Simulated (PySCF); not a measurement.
# B2PLYP/STO-6G run of SiHF (SMILES F[SiH])

Aim: the energy change on altering one bond length of SiHF at B2PLYP/STO-6G, from 2 runs. 

The results are computed with PySCF 2.14.0.

9 further runs of the same task are left out: 9 set aside as unsound or not needed.

## (1) Starting point

The species is SiHF (3 atoms), meant as a singlet with charge 0. As SMILES, `F[SiH]`. The shape is that of a PBE0-D4/def2-TZVP optimisation.

Bond lengths: F1–Si2 1.612 Å, Si2–H3 1.541 Å. Angles: F1–Si2–H3 96.3°.

## (2) The energy at B2PLYP/STO-6G

Input file run.py:

```python
from pyscf import gto, dft, mp

molecule = gto.Mole()
molecule.atom = '''
F     -2.060179     0.046109    -1.138182
Si     0.353001     1.189394     0.328434
H      1.686392    -1.357957     0.784803
'''
molecule.basis = 'sto-6g'
molecule.verbose = 4
molecule.max_memory = 1860
molecule.unit = 'bohr'
molecule.charge = 0
molecule.spin = 0
molecule.build()

calc0 = dft.RKS(molecule, xc='0.53*HF + 0.47*B88, 0.73*LYP')
calc0.grids.level = 5
calc0.conv_tol = 1e-10
calc0.kernel()
if not calc0.converged:
    calc0 = calc0.newton().run(calc0.mo_coeff, calc0.mo_occ)

pt = mp.MP2(calc0, frozen=6).run()
e_final = calc0.e_tot + 0.27 * pt.e_corr
print('PT2 part  %.8f' % (0.27 * pt.e_corr))
print('Final energy', e_final)
```

On the command line:

```
$ OMP_NUM_THREADS=1 python run.py
```

Output:

```text
PySCF version 2.14.0

[INPUT] num. atoms = 3
[INPUT] num. electrons = 24
[INPUT] charge = 0
[INPUT] spin (= nelec alpha-beta = 2S) = 0
[INPUT] symmetry False subgroup None
[INPUT] Mole.unit = bohr
[INPUT] Symbol           X                Y                Z      unit          X                Y                Z       unit  Magmom
[INPUT]  1 F     -1.090199777216   0.024399832018  -0.602299976279 AA   -2.060179000000   0.046109000000  -1.138182000000 Bohr   0.0
[INPUT]  2 Si     0.186800084632   0.629400199605   0.173799788091 AA    0.353001000000   1.189394000000   0.328434000000 Bohr   0.0
[INPUT]  3 H      0.892400215078  -0.718599897809   0.415299862662 AA    1.686392000000  -1.357957000000   0.784803000000 Bohr   0.0

nuclear repulsion = 48.1945772007269
number of shells = 9
number of NR pGTOs = 90
number of NR cGTOs = 15
basis = sto-6g
ecp = {}

******** <class 'pyscf.dft.rks.RKS'> ********
method = RKS
initial guess = minao
damping factor = 0
level_shift factor = 0
DIIS = <class 'pyscf.scf.diis.CDIIS'>
diis_start_cycle = 1
diis_space = 8
diis_damp = 0
SCF conv_tol = 1e-10
SCF conv_tol_grad = None
SCF max_cycles = 50
direct_scf = True
direct_scf_tol = 1e-13
XC library pyscf.dft.libxc version 7.0.0
    S. Lehtola, C. Steigemann, M. J.T. Oliveira, and M. A.L. Marques.,  SoftwareX 7, 1–5 (2018)
XC functionals = 0.53*HF + 0.47*B88, 0.73*LYP
    A. D. Becke.,  Phys. Rev. A 38, 3098 (1988)
    C. Lee, W. Yang, and R. G. Parr.,  Phys. Rev. B 37, 785 (1988)
    B. Miehlich, A. Savin, H. Stoll, and H. Preuss.,  Chem. Phys. Lett. 157, 200 (1989)
radial grids:
    Treutler-Ahlrichs [JCP 102, 346 (1995); DOI:10.1063/1.469408] (M4) radial grids

becke partition: Becke, JCP 88, 2547 (1988); DOI:10.1063/1.454033
pruning grids: <function nwchem_prune>
grids dens level: 5
symmetrized grids: False
atomic radii adjust function: <function treutler_atomic_radii_adjust>
small_rho_cutoff = 0
Set gradient conv threshold to 1e-05
Initial guess from minao.
tot grids = 110976
init E= -387.778611702466
  HOMO = -0.197103440760228  LUMO = 0.00734538481859859  gap/eV = 5.56334
cycle= 1 E= -387.955328017353  delta_E= -0.177  |g|= 0.355  |ddm|= 1.99
  HOMO = -0.096456235719352  LUMO = 0.116465330262742  gap/eV = 5.79389
cycle= 2 E= -387.93368830254  delta_E= 0.0216  |g|= 0.52  |ddm|= 1.34
  HOMO = -0.161517647940889  LUMO = 0.124880991557711  gap/eV = 7.79330
cycle= 3 E= -388.025474801005  delta_E= -0.0918  |g|= 0.0166  |ddm|= 0.655
  HOMO = -0.159918375936751  LUMO = 0.134056371676569  gap/eV = 7.99946
cycle= 4 E= -388.025639477118  delta_E= -0.000165  |g|= 0.00342  |ddm|= 0.0371
  HOMO = -0.160358565760428  LUMO = 0.133207734616252  gap/eV = 7.98835
cycle= 5 E= -388.025650211201  delta_E= -1.07e-05  |g|= 0.00153  |ddm|= 0.0117
  HOMO = -0.160309218661109  LUMO = 0.13307376061511  gap/eV = 7.98336
cycle= 6 E= -388.025651505519  delta_E= -1.29e-06  |g|= 0.000334  |ddm|= 0.00336
  HOMO = -0.160309274815553  LUMO = 0.133031535356357  gap/eV = 7.98221
cycle= 7 E= -388.025651572184  delta_E= -6.67e-08  |g|= 2.1e-05  |ddm|= 0.000854
  HOMO = -0.160307136406986  LUMO = 0.133030018836667  gap/eV = 7.98211
cycle= 8 E= -388.02565157256  delta_E= -3.76e-10  |g|= 2.3e-06  |ddm|= 7.96e-05
  HOMO = -0.160307097577013  LUMO = 0.133030250000439  gap/eV = 7.98212
cycle= 9 E= -388.025651572563  delta_E= -2.56e-12  |g|= 1.71e-07  |ddm|= 5.32e-06
  HOMO = -0.160307089676169  LUMO = 0.133030257942114  gap/eV = 7.98212
Extra cycle  E= -388.025651572563  delta_E= 1.14e-13  |g|= 5.26e-08  |ddm|= 5.08e-07
converged SCF energy = -388.025651572563

******** <class 'pyscf.mp.mp2.RMP2'> ********
nocc = 6, nmo = 9
frozen orbitals 6
E(RMP2) = -388.108940657709  E_corr = -0.0832890851461789
E(SCS-RMP2) = -388.113452594248  E_corr = -0.0878010216855893
E_corr(same-spin) = -0.0140144774882601
E_corr(oppo-spin) = -0.0692746076579188
PT2 part  -0.02248805
Final energy -388.0481396255521
```

Run time: 3.3 s. Hardware: 1 thread of Arm Neoverse N1, shared host; peak memory 0.18 GiB.

## (3) The distorted shape

Input file input.py:

```python
from pyscf import gto, dft, mp

mol = gto.M(
    atom='''
F   -1.442988   0.698377  -0.723046
Si  -0.165988   1.303377   0.053054
H    0.892400  -0.718600   0.415300
''',
    max_memory=1860,
    charge=0,
    verbose=3,
    basis='sto-6g',
)

mf = dft.RKS(mol, xc='0.53*HF + 0.47*B88, 0.73*LYP')
mf.conv_tol = 1e-10
mf.grids.level = 5
mf.kernel()
if not mf.converged:
    mf = mf.newton().run(mf.mo_coeff, mf.mo_occ)

pt = mp.MP2(mf, frozen=6).run()
energy = mf.e_tot + 0.27 * pt.e_corr
print('PT2 part  %.8f' % (0.27 * pt.e_corr))
print(f'total energy: {energy:.8f} hartree')
```

On the command line:

```
$ OMP_NUM_THREADS=1 python input.py
```

Output:

```text
converged SCF energy = -387.912107318231
E(RMP2) = -388.038407417897  E_corr = -0.126300099665909
E(SCS-RMP2) = -388.048160507189  E_corr = -0.136053188958065
PT2 part  -0.03410103
total energy: -387.94620835 hartree
```

It took 3.3 s on 1 thread of Arm Neoverse N1, shared host; peak memory 0.17 GiB.

## (4) What came out

Level: B2PLYP/STO-6G, 6 core orbitals frozen.

```
                                                          quantity          value
                                         first shape: total energy  -388.04814 Eh
                             first shape: dipole moment (SCF part)         0.47 D
                    first shape: HOMO energy (SCF part's orbitals)       -4.36 eV
                    first shape: LUMO energy (SCF part's orbitals)        3.62 eV
                  first shape: HOMO–LUMO gap (SCF part's orbitals)        7.98 eV
                                     distorted shape: total energy  -387.94621 Eh
                         distorted shape: dipole moment (SCF part)         2.38 D
                distorted shape: HOMO energy (SCF part's orbitals)       -3.35 eV
                distorted shape: LUMO energy (SCF part's orbitals)        2.97 eV
              distorted shape: HOMO–LUMO gap (SCF part's orbitals)        6.32 eV
energy change with the Si2–H3 bond stretched from 1.541 to 2.311 Å       2.774 eV
```

**Reading.** With the Si2–H3 bond stretched from 1.541 to 2.311 Å the energy rises by 2.77 eV (64 kcal/mol). The first shape isn't relaxed at this level, so the change isn't measured from a minimum. The minimal basis adds a large error of its own. Mulliken charges (first shape) run from -0.28 on F1 to +0.52 on Si2. Mulliken charges (distorted shape) run from -0.29 on H3 to +0.55 on Si2; they depend strongly on the basis.
